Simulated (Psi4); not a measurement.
**NClO (nitrosyl chloride): TPSS/cc-pVTZ**

Aim: the vertical ionisation energy of NClO (nitrosyl chloride) at TPSS/cc-pVTZ, from 2 runs. 

The results are computed with Psi4 1.11.

21 further runs of the same task are left out: 21 that didn't finish.

**Measured values to compare with.**

NIST CCCBDB quotes, for the gas: dipole moment 1.9 D.

The results are compared with them further down.

**1. The molecule**

NClO has 3 atoms, charge 0, and is taken as a singlet. SMILES: `O=NCl`. The coordinates come from a PBE0-D4/def2-TZVP relaxation.

Bond lengths: O1–N2 1.127 Å, N2–Cl3 1.944 Å. Angles: O1–N2–Cl3 113.9°.

**2. Energy and gradient at TPSS/cc-pVTZ**

File clno.xyz:

```xyz
3
ClNO
O      1.000080    -0.338330     0.513880
N      0.052050    -0.599550    -0.035840
Cl    -1.052130     0.937900    -0.478040
```

File job.py:

```python
import psi4

psi4.set_memory('2200 MB')
psi4.set_num_threads(1)
psi4.set_output_file('psi4.out', False)

with open('clno.xyz') as f:
    atoms = ''.join(f.readlines()[2:])
molecule = psi4.geometry('0 1\n' + atoms + 'symmetry c1\nno_reorient\nno_com')

psi4.set_options({
    'reference': 'rks',
    'puream': True,
    'e_convergence': 1e-09,
    'd_convergence': 1e-08,
    'scf_type': 'pk',
    'dft_radial_points': 99,
    'dft_spherical_points': 590,
})

E, wfn = psi4.gradient("tpss/cc-pVTZ", molecule=molecule, return_wfn=True)
print('gradient / Eh bohr^-1')
print(E.np.round(6))
print(f'energy = {wfn.energy():.10f} Eh')
for k, v in sorted(psi4.core.scalar_variables().items()):
    print(f'{k:45s} {v:18.10f}')
```

On the command line:

```
python job.py
```

psi4.out:

```text
[...]
  Running in c1 symmetry.
[...]
  Nuclear repulsion =   86.249462462367376
[...]
  Multiplicity = 1
[...]
  Nalpha       = 16
  Nbeta        = 16
[...]
    Number of basis functions: 94
[...]
   @RKS iter   1:  -590.16266922473926   -2.18849e-01   4.01475e-03 ADIIS/DIIS
[...]
   @RKS iter  12:  -590.21126896185615   -1.47793e-12   1.73716e-09 DIIS
[...]
    Orbital Energies [Eh]
    ---------------------
    Doubly Occupied:
       1A   -101.017147     2A    -19.049121     3A    -14.314699
       4A     -9.242862     5A     -7.022128     6A     -7.015596
       7A     -7.012918     8A     -1.232113     9A     -0.772532
      10A     -0.647572    11A     -0.520612    12A     -0.518954
      13A     -0.488518    14A     -0.291554    15A     -0.280980
      16A     -0.268704
[...]
  @RKS Final Energy:  -590.21126896185615
   => Energetics <=
    Nuclear Repulsion Energy =             86.2494624623673758
    One-Electron Energy =                -983.7765847744669827
    Two-Electron Energy =                 350.9541933659962751
    DFT Exchange-Correlation Energy =     -43.6383400157527461
    Empirical Dispersion Energy =           0.0000000000000000
    VV10 Nonlocal Energy =                  0.0000000000000000
    Total Energy =                       -590.2112689618561490
[...]
 Multipole Moments:
 ------------------------------------------------------------------------------------
     Multipole            Electronic (a.u.)      Nuclear  (a.u.)        Total (a.u.)
 ------------------------------------------------------------------------------------
 L = 1.  Multiply by 2.5417464519 to convert [e a0] to [Debye]
 Dipole X            :         18.4874411          -17.9924982            0.4949429
 Dipole Y            :        -17.5059980           17.0846549           -0.4213431
 Dipole Z            :          8.2895697           -8.0625543            0.2270154
 Magnitude           :                                                    0.6885016
[...]
  -Total Gradient:
     Atom            X                  Y                   Z
    ------   -----------------  -----------------  -----------------
       1       -0.033483153836    -0.006593551824    -0.019132277191
       2        0.023360820882     0.018421147804     0.014834738128
       3        0.010121198136    -0.011828338073     0.004296834846
[...]
```

Standard output:

```text
gradient / Eh bohr^-1
[[-0.033483 -0.006594 -0.019132]
 [ 0.023361  0.018421  0.014835]
 [ 0.010121 -0.011828  0.004297]]
energy = -590.2112689619 Eh
CURRENT ENERGY                                   -590.2112689619
CURRENT REFERENCE ENERGY                         -590.2112689619
DD SOLVATION ENERGY                                 0.0000000000
DFT FUNCTIONAL TOTAL ENERGY                      -590.2112689619
DFT TOTAL ENERGY                                 -590.2112689619
DFT VV10 ENERGY                                     0.0000000000
DFT XC ENERGY                                     -43.6383400158
GRID ELECTRONS ALPHA                               15.9999999552
GRID ELECTRONS BETA                                15.9999999552
GRID ELECTRONS TOTAL                               31.9999999104
NUCLEAR REPULSION ENERGY                           86.2494624624
ONE-ELECTRON ENERGY                              -983.7765847745
PCM POLARIZATION ENERGY                             0.0000000000
PE ENERGY                                           0.0000000000
SCF ITERATION ENERGY                             -590.2112689619
SCF ITERATIONS                                     12.0000000000
SCF TOTAL ENERGY                                 -590.2112689619
TWO-ELECTRON ENERGY                               350.9541933660
XC GRID RADIAL POINTS                              99.0000000000
XC GRID SPHERICAL POINTS                          590.0000000000
XC GRID TOTAL POINTS                           164311.0000000000
```

Run time: 30 s. Hardware: 1 thread of Intel Xeon Platinum 8488C (Sapphire Rapids), shared host; peak memory 1.1 GiB.

**3. The doublet cation: the energy at UTPSS/cc-pVTZ**

File job.py:

```python
import psi4

psi4.set_memory('2200 MB')
psi4.set_num_threads(1)
psi4.core.set_output_file('clno.out', False)

geom = psi4.geometry("""
1 2
O      1.000080    -0.338330     0.513880
N      0.052050    -0.599550    -0.035840
Cl    -1.052130     0.937900    -0.478040
symmetry c1
""")

psi4.set_options({
    'basis': 'cc-pVTZ',
    'reference': 'uks',
    'puream': True,
    'e_convergence': 1e-09,
    'd_convergence': 1e-08,
    'scf_type': 'pk',
    'dft_radial_points': 99,
    'dft_spherical_points': 590,
    'maxiter': 100,
})

e_tot, wfn = psi4.energy('tpss', return_wfn=True)
print(f'tpss energy: {e_tot:.10f} Eh')
for k, v in sorted(psi4.core.scalar_variables().items()):
    print(f'{k:45s} {v:18.10f}')
```

On the command line:

```
python job.py
```

clno.out:

```text
[...]
  Running in c1 symmetry.
[...]
  Nuclear repulsion =   86.249462462367376
[...]
  Multiplicity = 2
[...]
  Nalpha       = 16
  Nbeta        = 15
[...]
    Number of basis functions: 94
[...]
   @UKS iter   1:  -589.77902708501915    1.64794e-01   2.53714e-03 ADIIS/DIIS
[...]
   @UKS iter  16:  -589.80077038088029   -3.97904e-12   7.07001e-09 DIIS
[...]
   @S^2 Observed:                7.604153354E-01
[...]
    Orbital Energies [Eh]
    ---------------------
    Alpha Occupied:
       1A   -101.377038     2A    -19.388400     3A    -14.649947
       4A     -9.596378     5A     -7.386221     6A     -7.364876
       7A     -7.364647     8A     -1.548857     9A     -1.106588
      10A     -0.960282    11A     -0.839343    12A     -0.823194
      13A     -0.805013    14A     -0.613259    15A     -0.598173
      16A     -0.592992
    Alpha Virtual:
      17A     -0.475463    18A     -0.421753    19A     -0.069857
      20A      0.042124    21A      0.054815    22A      0.082777
      23A      0.088188    24A      0.101790    25A      0.114225
[...]
  @UKS Final Energy:  -589.80077038088029
   => Energetics <=
    Nuclear Repulsion Energy =             86.2494624623673758
    One-Electron Energy =                -973.3428994970363419
    Two-Electron Energy =                 340.5468045614951507
    DFT Exchange-Correlation Energy =     -43.2541379077064718
    Empirical Dispersion Energy =           0.0000000000000000
    VV10 Nonlocal Energy =                  0.0000000000000000
    Total Energy =                       -589.8007703808802944
[...]
 Multipole Moments:
 ------------------------------------------------------------------------------------
     Multipole            Electronic (a.u.)      Nuclear  (a.u.)        Total (a.u.)
 ------------------------------------------------------------------------------------
 L = 1.  Multiply by 2.5417464519 to convert [e a0] to [Debye]
 Dipole X            :         -0.3738826            0.7519124            0.3780298
 Dipole Y            :          0.2745928           -0.5940577           -0.3194649
 Dipole Z            :         -0.0000000            0.0000000           -0.0000000
 Magnitude           :                                                    0.4949388
[...]
```

On the terminal:

```text
tpss energy: -589.8007703809 Eh
CURRENT ENERGY                                   -589.8007703809
CURRENT REFERENCE ENERGY                         -589.8007703809
DD SOLVATION ENERGY                                 0.0000000000
DFT FUNCTIONAL TOTAL ENERGY                      -589.8007703809
DFT TOTAL ENERGY                                 -589.8007703809
DFT VV10 ENERGY                                     0.0000000000
DFT XC ENERGY                                     -43.2541379077
GRID ELECTRONS ALPHA                               15.9999999538
GRID ELECTRONS BETA                                14.9999999588
GRID ELECTRONS TOTAL                               30.9999999126
NUCLEAR REPULSION ENERGY                           86.2494624624
ONE-ELECTRON ENERGY                              -973.3428994970
PCM POLARIZATION ENERGY                             0.0000000000
PE ENERGY                                           0.0000000000
SCF ITERATION ENERGY                             -589.8007703809
SCF ITERATIONS                                     16.0000000000
SCF TOTAL ENERGY                                 -589.8007703809
TWO-ELECTRON ENERGY                               340.5468045615
XC GRID RADIAL POINTS                              99.0000000000
XC GRID SPHERICAL POINTS                          590.0000000000
XC GRID TOTAL POINTS                           164310.0000000000
```

Wall time 33 s (1 thread of Intel Xeon Platinum 8488C (Sapphire Rapids), shared host); peak memory 1.1 GiB.

**4. Results**

At TPSS/cc-pVTZ:

```
                                          quantity          value
                        singlet NClO: total energy  -590.21127 Eh
                       singlet NClO: dipole moment         1.75 D
                         singlet NClO: HOMO energy       -7.31 eV
                         singlet NClO: LUMO energy       -4.62 eV
                       singlet NClO: HOMO–LUMO gap        2.70 eV
            singlet NClO: largest force on an atom     2.012 eV/Å
                      doublet cation: total energy  -589.80077 Eh
doublet cation: HOMO energy (highest over α and β)      -15.77 eV
 doublet cation: LUMO energy (lowest over α and β)      -15.02 eV
                              doublet cation: ⟨S²⟩          0.760
vertical ionisation energy (to the doublet cation)      11.170 eV
```

**Reading.** The vertical ionisation energy comes to 11.17 eV (258 kcal/mol). The largest force (singlet NClO) is 2.01 eV/Å: the shape isn't a stationary point for this species at this level. The negative HOMO energy of the first species, 7.31 eV, lies 3.86 eV below that difference. At TPSS/cc-pVTZ: The measured dipole moment is 1.90 D (NIST CCCBDB); the computed value is 0.15 D (8 %) too low.
